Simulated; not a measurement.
# C3H9N: up Jacob's ladder to CCSD(T)

Aim: compute C3H9N with functionals from several rungs and with coupled cluster. The yardstick is the atomisation energy at the CCSD(T) limit.

Method: functionals in def2-TZVPP, the program's frozen cores in correlated methods; program: unnamed code, Gaussian basis.

Plan: LDA (SPW92), PBE-D4, revPBE-D4, BLYP-D4, r2SCAN-D4, B97M-V, PBE0-D4, B3LYP-D4, r2SCANh-D4, r2SCAN0-D4, HSE06-D4, BHLYP-D4, CAM-B3LYP-D4, LC-ωPBE, ωB97X-V, ωB97M-V, B2PLYP, PBE-QIDH; CCSD(T)/def2-SVP; CCSD(T)/def2-TZVPP; MP2/def2-QZVPP; extrapolation to the limit; RPA on PBE.

## (1) The relaxed structure

The geometry comes from an earlier relaxation with PBE0-D4 in a triple-zeta def2 set; it is a stationary point, not always the lowest conformer.

SMILES `CC(C)N`, 13 atoms, charge 0, spin multiplicity 1.

Atoms are counted from 1 here; the program's logs count them from 0.

Bond lengths: C1–C2 1.517 Å, C1–H5 1.094 Å, C1–H6 1.093 Å, C1–H7 1.092 Å, C2–C3 1.517 Å, C2–N4 1.458 Å, C2–H8 1.104 Å, C3–H9 1.092 Å, C3–H10 1.094 Å, C3–H11 1.093 Å, N4–H12 1.013 Å, N4–H13 1.013 Å. Angles: C2–C1–H5 111.2°, C2–C1–H6 110.1°, C2–C1–H7 111.0°, H5–C1–H6 108.0°, H5–C1–H7 107.8°, H6–C1–H7 108.7°, C1–C2–C3 111.4°, C1–C2–N4 108.8°, C1–C2–H8 107.8°, C3–C2–N4 108.8°, C3–C2–H8 107.8°, N4–C2–H8 112.1°, C2–C3–H9 111.0°, C2–C3–H10 111.2°, C2–C3–H11 110.1°, H9–C3–H10 107.8°, H9–C3–H11 108.7°, H10–C3–H11 108.0° and more.

## (2) LDA

This LDA is Slater exchange with PW92 correlation.

in.yaml

```yaml
crystal:
  periodic: [false, false, false]
  atoms:
    - {symbol: C, position_ang: [-0.808969, 0.917396, -0.657489]}
    - {symbol: C, position_ang: [-0.090518, -0.317159, -0.145730]}
    - {symbol: C, position_ang: [1.385754, -0.046452, 0.076831]}
    - {symbol: N, position_ang: [-0.691451, -0.720908, 1.120379]}
    - {symbol: H, position_ang: [-1.872138, 0.717092, -0.818866]}
    - {symbol: H, position_ang: [-0.724823, 1.729177, 0.069537]}
    - {symbol: H, position_ang: [-0.384683, 1.251255, -1.607130]}
    - {symbol: H, position_ang: [-0.177510, -1.102385, -0.916393]}
    - {symbol: H, position_ang: [1.871403, 0.260672, -0.852211]}
    - {symbol: H, position_ang: [1.900177, -0.939619, 0.443046]}
    - {symbol: H, position_ang: [1.514498, 0.745571, 0.818963]}
    - {symbol: H, position_ang: [-1.673904, -0.934124, 0.995968]}
    - {symbol: H, position_ang: [-0.247826, -1.560517, 1.473095]}
basis:
  gaussian: {orbitals: def2-TZVPP}
hamiltonian: {xc: lda}
output: {orbitals: {seedname: orbitals}}
```

Command:

```bash
> dft run in.yaml --threads 4 --pin off --events-out ev --progress --plain --max-ram 10444MiB
```

Further steps of the session: PBE-D4 (GGA); revPBE-D4 (GGA); BLYP-D4 (GGA); r2SCAN-D4 (meta-GGA); B97M-V (meta-GGA); B3LYP-D4 (hybrid); r2SCANh-D4 (hybrid); r2SCAN0-D4 (hybrid); HSE06-D4 (hybrid); BHLYP-D4 (hybrid); CAM-B3LYP-D4 (range-separated); LC-ωPBE (range-separated); ωB97X-V (range-separated); ωB97M-V (range-separated); B2PLYP (double hybrid); PBE-QIDH (double hybrid); CCSD(T) in def2-SVP; CCSD(T) in def2-TZVPP; MP2 in def2-QZVPP; RPA on PBE orbitals.

**Question.** What will the summary of the whole plan be? Wanted: atomisation energy, CCSD(T)/CBS; farthest beyond LDA; mean size of error, GGA; mean size of error, meta-GGA; mean size of error, hybrid; mean size of error, range-separated; mean size of error, double hybrid; gap, smallest and largest; T1 diagnostic.

As calculated:

| quantity | value |
| --- | --- |
| atomisation energy, CCSD(T)/CBS | 4920.5 kJ/mol |
| functionals within 24.6 kJ/mol (0.5 %) | revPBE-D4, BLYP-D4, r2SCAN-D4, B97M-V, PBE0-D4, B3LYP-D4, HSE06-D4, LC-ωPBE, ωB97X-V, ωB97M-V |
| farthest beyond LDA | BHLYP-D4 (-106.9 kJ/mol) |
| mean size of error, GGA | 37.6 kJ/mol |
| mean size of error, meta-GGA | 3.8 kJ/mol |
| mean size of error, hybrid | 40.5 kJ/mol |
| mean size of error, range-separated | 16.3 kJ/mol |
| mean size of error, double hybrid | 34.1 kJ/mol |
| gap, smallest and largest | 5.41 eV (BLYP-D4), 12.71 eV (LC-ωPBE) |
| T1 diagnostic | 0.0086 |
| triples share of the correlation energy | 3.6 % |

What this shows: The LDA atomisation energy is off by 661.0 kJ/mol (13 %): it overbinds. PBE-D4 misses by +84.7 kJ/mol. Double hybrids carry the basis error of their MP2 part in triple zeta, and no dispersion term here, so their miss is partly the set-up's. The rungs meta-GGA, range-separated miss on average by less than the doubt on the reference (24.6 kJ/mol), so they tie. The reference freezes the cores and leaves out relativity and excitations past (T), so misses under about 24.6 kJ/mol can't be ranked. Hartree-Fock recovers 74 % of the binding; the rest is correlation. CCSD(T) in def2-SVP is off by -220.5 kJ/mol, which most functionals beat. Orbital gaps span 5.4 to 12.7 eV; exact exchange widens them. Against the measured enthalpy of formation, CCSD(T)/CBS is off by +2.2 kJ/mol and PBE-D4 by -82.5 kJ/mol. Left out at every level are anharmonicity, which would lower the calculated values a little, and the spin-orbit lowering of the C atoms, which would raise them a little; core-valence correlation, missing in the reference, would lower it.

**Sources of the measured values.**

From CRC Handbook of Chemistry and Physics, for the gas of C3H9N at 298.15 K: enthalpy of formation -83.7 kJ/mol.

Timing: 23 of the runs behind this (inputs of 13 atoms) took 1.1 s to 1.7 min of wall time each (median 3.4 s), on 4 threads of Arm Neoverse V2. Among them: BLYP-D4/def2-TZVPP single point, 1.8 s; BHLYP-D4/def2-TZVPP single point, 2.1 s; CCSD(T)/def2-SVP single point, 3.2 s; r2SCANh-D4/def2-TZVPP single point, 3.6 s; wB97M-V/def2-TZVPP single point, 9 s; PBE0-D4/def2-TZVP vibrational analysis, 1.7 min. The times give a sense of scale, and aren't a controlled comparison. The hosts were shared, so the times are rough. The program was a development build.
